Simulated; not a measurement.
TiAl (L1₀ or tetragonal B2): measured values beside static-lattice DFT from the program (plane waves, PAW), each functional on its own relaxed cell.

Basis and source of the measured values:
- c, ΔH_f: temperature not stated; as given in Rajendra R. Zope, Y. Mishin, Physical review. B, Condensed matter (2003), arXiv:cond-mat/0306298

```
quantity        measured    LDA  PBEsol  r²SCAN
--------------  --------  -----  ------  ------
c (Å)              4.077  4.004   4.039   4.066
ΔH_f (eV/atom)     -0.38  -0.41   -0.40   -0.45
```

Where the basis is not the static lattice, differences also hold thermal and zero-point effects, which the calculations leave out.

All cells were relaxed under the symmetry of their starts (and spin orders); stability against distortions was not tested throughout. Rows with no word on spin ran without spin polarisation.

Potentials: the later of the program's two PAW sets.

The program is a plane-wave DFT code.

Formation energies count from the lowest solids of the elements computed at the same level, not from gases.
